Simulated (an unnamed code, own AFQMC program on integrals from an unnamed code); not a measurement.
# SiNH3 (singlet): quantum Monte Carlo beside coupled cluster at distance Si1–N2 = 1.707 Å, cc-pVDZ, part 2 of 2

unnamed code, Gaussian basis, and an in-house AFQMC program on its integrals; all values are calculated; cc-pVDZ, frozen cores. The steps go on from the part before.

**9. CCSDT(Q) on RHF**

Contents of in.yaml:

```yaml
crystal:
  periodic: [false, false, false]
  atoms:
    - {symbol: Si, position_ang: [0.000000, -0.081122, 0.624572]}
    - {symbol: N, position_ang: [0.000000, 0.049408, -1.077458]}
    - {symbol: H, position_ang: [0.000000, 1.434266, 0.850543]}
    - {symbol: H, position_ang: [0.000000, 0.905200, -1.610089]}
    - {symbol: H, position_ang: [0.000000, -0.765663, -1.670950]}
basis:
  gaussian: {orbitals: cc-pVDZ}
magnetization: {spin_polarized: false}
correlation: {method: ccsdt_q, electrons: outside_noble_gas}
```

On the command line:

```
> dft run in.yaml --threads 1 --pin off --events-out ev --progress --plain --max-ram 1382MiB
```

Log, cut to the lines that bear on the results:

```text
Functional definition: HF
  name "HF"
  cite "Fock, Z. Phys. 61, 126 (1930) doi:10.1007/BF01340294"
  parent pbe
[...]
911 factors; integrals over basis functions are off by at most 2.4e-7 eV
[...]
mean field -9390.90975877 eV, -345.1095682476 hartree, gradient 1.5e-6 eV, S^2 0.000000; 0 other end points of the search recorded, 0 dependent functions left out
6 core orbitals not correlated: weight in the atoms' cores, before any rotation towards them, 1.000 or more for the frozen orbitals, at most 0.000 for the correlated occupied ones
reference -9390.90975877 eV, -345.1095682476 hartree; 6, 6 occupied and 35, 35 virtual orbitals, 911 factors
second order -7.10318932 eV of doubles, -0.00000000 eV of singles
cycle   1  -7.58339631 eV  change   -4.8e-1 eV  update   9.0e-2
[...]
cycle  15  -8.15599733 eV  change   -4.2e-7 eV  update   3.5e-7
perturbative correction -0.02010602 eV, -0.0007388824 hartree
Total energy: -9399.08586211 eV, -345.4100345035 hartree
```

It took 8 s on 1 thread of Arm Neoverse V2, shared host.

From the report: correlation -8.1761 eV; T1 0.018; largest double amplitude 0.08.

**10. Phaseless AFQMC, CISD trial on RHF**

It reads the integrals that the CCSD(T) run on this determinant wrote.

On the command line:

```
> afqmc ham --method phaseless --trial cisd --walkers 60 --populations 1 --least-time 40 --time-step 0.005 --steps-per-block 50 --equilibration-blocks 28 --max-blocks 300 --target-error 0.00042 --factor-cut 1e-05 --seed 2084 --release-times 0.24,0.51,0.99,1.62,2.4 --release-step 0.03 --release-every 4 --taylor-order 6
```

Log:

```text
orbitals 41  electrons 6 6  factors 322 of 450
reference energy -345.10956573 Eh
CCSD correlation -0.29086559 Eh in 10 cycles, weight of the determinant in the CISD state 0.8705
energy of the start -345.400431 Eh
 block  time / (1/Eh)  mean weight  energy / Eh
     1     0.250  0.9999  -345.395826
     2     0.500  1.0011  -345.398033
     3     0.750  1.0019  -345.401189
     4     1.000  1.0043  -345.402492
     5     1.250  0.9991  -345.410840
     6     1.500  1.0021  -345.416747
     7     1.750  1.0018  -345.406585
     8     2.000  0.9997  -345.408408
     9     2.250  0.9999  -345.405784
    10     2.500  0.9964  -345.406557
    17     4.250  1.0009  -345.408689
    25     6.250  0.9984  -345.418223
    33     8.250  0.9985  -345.400230
    41    10.250  0.9978  -345.407839
    49    12.250  1.0004  -345.401404
    57    14.250  1.0011  -345.400245
    65    16.250  1.0009  -345.418015
    73    18.250  0.9979  -345.411499
    81    20.250  0.9970  -345.408519
    89    22.250  0.9993  -345.409905
    97    24.250  1.0007  -345.408281
   105    26.250  0.9989  -345.404442
   113    28.250  1.0011  -345.416784
   121    30.250  0.9999  -345.413825
   129    32.250  1.0012  -345.422859
   137    34.250  1.0004  -345.407451
   145    36.250  1.0032  -345.402939
   153    38.250  0.9991  -345.406415
   161    40.250  1.0019  -345.406877
   169    42.250  1.0007  -345.406064
   177    44.250  1.0012  -345.411912
   185    46.250  1.0004  -345.404629
   193    48.250  1.0027  -345.412164
   201    50.250  1.0003  -345.406146
   209    52.250  1.0005  -345.403547
   217    54.250  0.9992  -345.416897
   225    56.250  1.0046  -345.422443
   233    58.250  1.0011  -345.412008
   241    60.250  0.9998  -345.405374
   249    62.250  1.0003  -345.404559
   257    64.250  1.0000  -345.413969
   265    66.250  1.0011  -345.410083
   273    68.250  0.9989  -345.406190
   281    70.250  0.9997  -345.410660
   289    72.250  1.0002  -345.401286
   297    74.250  1.0010  -345.421321
   305    76.250  1.0002  -345.401632
   313    78.250  1.0013  -345.404282
   321    80.250  0.9971  -345.409282
blocks merged  error / Eh  count
     1  0.000345  300
     2  0.000430  150
     4  0.000538  75
     8  0.000615  37
    16  0.000754  18
    32  0.000936  9
released: time / (1/Eh)  energy / Eh  error  mean overlap
  0.24  -345.409091  0.000541  1.0059
  0.51  -345.409893  0.000459  0.9965
  0.99  -345.409735  0.000590  1.0104
  1.62  -345.409916  0.000555  1.0116
  2.40  -345.409836  0.000890  1.0668
energy -345.409152 +/- 0.000754 Eh
```

Hardware: 1 thread of Arm Neoverse V2, shared host.

Energy -9399.0618 ± 0.0205 eV. Caveats: constraint bias not in the error; error above the target. The error still grows with block length (0.0167 to 0.0255 eV), so the bar may be too small.

**11. Phaseless AFQMC, single-determinant trial on RHF**

It reads the integrals that the CCSD(T) run on this determinant wrote.

On the command line:

```
> afqmc ham --method phaseless --trial hf --walkers 120 --populations 1 --least-time 40 --time-step 0.005 --steps-per-block 20 --equilibration-blocks 112 --max-blocks 600 --target-error 0.00126 --factor-cut 1e-05 --seed 1947 --taylor-order 6
```

Log:

```text
orbitals 41  electrons 6 6  factors 322 of 450
reference energy -345.10956573 Eh
CCSD correlation -0.29086559 Eh in 10 cycles, weight of the determinant in the CISD state 0.8705
energy of the start -345.109566 Eh
 block  time / (1/Eh)  mean weight  energy / Eh
     1     0.100  1.0021  -345.181178
     2     0.200  0.9993  -345.231105
     3     0.300  1.0004  -345.271873
     4     0.400  1.0018  -345.312766
     5     0.500  1.0018  -345.309078
     6     0.600  1.0004  -345.310611
     7     0.700  1.0006  -345.329512
     8     0.800  1.0002  -345.339633
     9     0.900  1.0006  -345.358519
    10     1.000  1.0003  -345.380664
    18     1.800  1.0001  -345.387925
    35     3.500  1.0002  -345.412852
    52     5.200  1.0000  -345.407645
    69     6.900  1.0007  -345.397902
    86     8.600  0.9993  -345.405885
   103    10.300  0.9977  -345.403043
   120    12.000  1.0031  -345.400176
   137    13.700  0.9992  -345.381619
   154    15.400  1.0006  -345.459350
   171    17.100  0.9992  -345.399092
   188    18.800  1.0010  -345.392051
   205    20.500  0.9994  -345.408393
   222    22.200  1.0013  -345.393262
   239    23.900  1.0015  -345.399296
   256    25.600  1.0001  -345.404351
   273    27.300  1.0010  -345.413134
   290    29.000  0.9990  -345.413720
   307    30.700  1.0015  -345.440194
   324    32.400  1.0015  -345.412043
   341    34.100  0.9997  -345.413052
   358    35.800  1.0011  -345.403523
   375    37.500  1.0002  -345.390829
   392    39.200  0.9989  -345.412321
   409    40.900  1.0011  -345.388227
   426    42.600  1.0008  -345.422458
   443    44.300  0.9990  -345.416496
   460    46.000  1.0002  -345.417854
   477    47.700  0.9982  -345.399957
   494    49.400  1.0007  -345.385636
   511    51.100  0.9999  -345.450615
   528    52.800  0.9982  -345.399544
   545    54.500  0.9990  -345.364965
   562    56.200  0.9968  -345.402386
   579    57.900  1.0003  -345.398164
   596    59.600  1.0006  -345.436296
   613    61.300  1.0013  -345.408184
   630    63.000  0.9980  -345.438624
   647    64.700  1.0012  -345.377789
   664    66.400  0.9996  -345.444635
   681    68.100  0.9996  -345.406978
   698    69.800  1.0000  -345.387424
blocks merged  error / Eh  count
     1  0.000885  600
     2  0.001157  300
     4  0.001474  150
     8  0.001678  75
    16  0.001975  37
    32  0.002450  18
    64  0.002035  9
energy -345.408311 +/- 0.002450 Eh
```

Energy -9399.0390 ± 0.0667 eV. Caveats: constraint bias not in the error; error above the target.

**12. Free-projection AFQMC, CISD trial on RHF**

It reads the integrals that the CCSD(T) run on this determinant wrote.

On the command line:

```
> afqmc ham --method free --trial cisd --walkers 60 --time-step 0.03 --max-blocks 80 --target-error 0.00042 --factor-cut 1e-05 --seed 5988 --times 0,0.21,0.42,0.81,1.2,1.8,2.4,3 --taylor-order 8
```

Log:

```text
orbitals 41  electrons 6 6  factors 322 of 450
reference energy -345.10956573 Eh
CCSD correlation -0.29086559 Eh in 10 cycles, weight of the determinant in the CISD state 0.8705
repeat  energy at the last time / Eh  error
    10  -345.413575  0.002187
    20  -345.410107  0.001586
    30  -345.410016  0.001323
    40  -345.409499  0.001167
    50  -345.409701  0.001066
    60  -345.409978  0.001064
    70  -345.409983  0.000945
    80  -345.409740  0.000848
time / (1/Eh)  energy / Eh  error  mean overlap
  0.00  -345.400340  0.000549  1.1493
  0.21  -345.405087  0.000432  1.1531
  0.42  -345.407107  0.000415  1.1560
  0.81  -345.408628  0.000435  1.1578
  1.20  -345.409750  0.000507  1.1563
  1.80  -345.409808  0.000573  1.1496
  2.40  -345.409635  0.000659  1.1646
  3.00  -345.409740  0.000848  1.2043
energy -345.409740 +/- 0.000848 Eh
```

Energy -9399.0778 ± 0.0231 eV. Caveats: remainder of the start not in the error; error above the target.

**13. UHF**

in.yaml, as its differences from that of step 9:

```diff
@@ -10,3 +10,4 @@
   gaussian: {orbitals: cc-pVDZ}
-magnetization: {spin_polarized: false}
-correlation: {method: ccsdt_q, electrons: outside_noble_gas}
+magnetization: {spin_polarized: true, initial_magnetization: 0}
+hamiltonian: {xc: hf}
+output: {orbitals: {seedname: orbitals}}
```

On the command line:

```
> dft run in.yaml --threads 1 --pin off --events-out ev --progress --plain --max-ram 1382MiB
```

Log:

```text
Functional definition: HF
  name "HF"
  cite "Fock, Z. Phys. 61, 126 (1930) doi:10.1007/BF01340294"
  parent pbe
  exchange = exact_x
  correlation = 0
450 factors; integrals over basis functions are off by at most 1.4e-3 eV
mean field evaluation 1: about -9389.1939 eV, gradient 1.9e1 eV
mean field evaluation 2: about -9389.1958 eV, gradient 1.9e1 eV
mean field evaluation 4: about -9390.8898 eV, gradient 1.5e0 eV
mean field evaluation 8: about -9390.9097 eV, gradient 4.5e-4 eV
mean field evaluation 16: about -9384.4227 eV, gradient 1.2e1 eV
mean field evaluation 32: about -9382.3067 eV, gradient 9.2e0 eV
mean field -9390.90969028 eV, -345.1095657304 hartree, gradient 6.9e-6 eV, S^2 0.000000; 0 other end points of the search recorded, 0 dependent functions left out
reference -9390.90969028 eV, -345.1095657304 hartree; 12, 12 occupied and 35, 35 virtual orbitals, 450 factors
Total energy: -9390.90969028 eV, -345.1095657304 hartree
```

It took 0.39 s on 1 thread of Arm Neoverse V2, shared host.

From the report: ⟨S²⟩ of the determinant 0.000 (pure singlet: 0.00).

**14. All levels side by side**

On the RHF determinant, counted from CCSDT(Q) (a yardstick, not exact):

```tsv
level	energy (eV)	from CCSDT(Q) (kcal/mol)	statistical error (kcal/mol)
HF	-9390.9097	+188.55	
MP2	-9398.0128	+24.74	
CCSD	-9398.8246	+6.03	
CCSD(T)	-9399.0453	+0.93	
CCSDT(Q)	-9399.0859	0.00	
Phaseless AFQMC, CISD trial, step 0.005, 60 walkers	-9399.0618	+0.55	0.47
Phaseless AFQMC, single-determinant trial, step 0.005, 120 walkers	-9399.0390	+1.08	1.54
Free-projection AFQMC, CISD trial, step 0.03, 60 walkers	-9399.0778	+0.18	0.53
```

The functionals' totals stand on their own zeros and serve differences with other points: PBE -9409.806 eV; r2SCAN -9414.108 eV; PBE0 -9410.671 eV; B3LYP -9416.425 eV; wB97M-V -9414.601 eV; B2PLYP -9410.805 eV.

**15. What came out**

What follows sums up all 2 parts.

| quantity | value |
| --- | --- |
| CCSD(T) on RHF from CCSDT(Q) | +0.93 kcal/mol |
| Phaseless AFQMC, CISD trial on RHF from CCSDT(Q) | +0.55 ± 0.47 kcal/mol |
| Phaseless AFQMC, single-determinant trial on RHF from CCSDT(Q) | +1.08 ± 1.54 kcal/mol |
| Free-projection AFQMC, CISD trial on RHF from CCSDT(Q) | +0.18 ± 0.53 kcal/mol |

**Reading.** On RHF the phaseless walk with the CISD trial lies +0.55 kcal/mol from CCSDT(Q), within three error bars. Free projection has no constraint; at the last time it gives +0.18 ± 0.53 kcal/mol. Error bars are statistical and leave out the constraint, the time step and what remains of the start.
